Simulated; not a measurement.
ZnCu (CsCl type, space group No. 221), plane-wave PAW PBE, all energies at zero smearing, with the estimated change up to a 700 eV cutoff added, with one set of potentials and settings (totals compare only within such a set). Cell of 2 atoms (1 Cu, 1 Zn): -9944.394 eV.

| element | reference phase | E (eV/atom) |
|---|---|---|
| Cu | Fm-3m, 1 atoms in the cell | -6625.1757 |
| Zn | C2/m, 3 atoms in the cell | -3319.0295 |

Formation energy per atom, worked out: (-9944.394 − 1×(-6625.1757) − 1×(-3319.0295))/2 = -0.095 eV/atom (-9 kJ per mol of atoms), at 0 K, without zero-point energy or fitted corrections.

Measured, for comparison: ΔH_f (eV/atom) -0.12 [temperature not stated; as given in Niraj K. Nepal, Santosh Adhikari, Bimal Neupane et al., Physical review. B. (2020), arXiv:2007.11150] against -0.09. The calculation is for a static lattice.

Space group Pm-3m (CsCl type). The cell was relaxed with PBE under the symmetry of its start; phonons on a q-mesh show no instability. No spin polarisation was allowed. The references are the lowest solids computed at this level, not always the standard phases.

Potentials: the later of the program's two PAW sets.
